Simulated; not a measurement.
We consider ZnGa₂Te₄ (I-4, No. 82; cell taken from a computed entry), described by PBEsol (PAW).

Numerical settings: plane-wave cutoff 520 eV, 8×8×8 k mesh, Fermi–Dirac smearing 0.01 eV, scalar-relativistic PAW data made under PBE.

Cell (relaxed with PBEsol):

```xyz
7
Lattice="-2.9640 2.9640 5.8918 2.9640 -2.9640 5.8918 2.9640 2.9640 -5.8918" Properties=species:S:1:pos:R:3 pbc="T T T"
Zn     0.0000     0.0000     0.0000
Ga     0.0000     0.0000     5.8918
Ga     2.9640     0.0000     2.9459
Te     1.5976    -1.3588     7.4806
Te     1.6051     1.3663    -1.5888
Te     1.3663     4.3228     1.5888
Te     1.3588     1.5976     4.3031
```

Question: What does this level give for the band gap and smallest direct gap on the k points sampled?

Answer: 
- band gap = 0.95 eV
- smallest direct gap on the k points sampled = 1.12 eV

Measured, for comparison: band gap 1.35 eV (temperature not stated, the source names no phase, not corrected to a static lattice; as tabulated in Kim et al. (2020), doi:10.1038/s41597-020-00723-8).

Note: this cell isn't known to be the ambient phase, and symmetry holds it in the calculation.

Spin–orbit coupling is not included; with these elements it can move the gap by several tenths of an eV or more.

Static lattice: no zero-point or thermal effects.

It cost about 5 core-minutes (a rough figure) of CPU time.
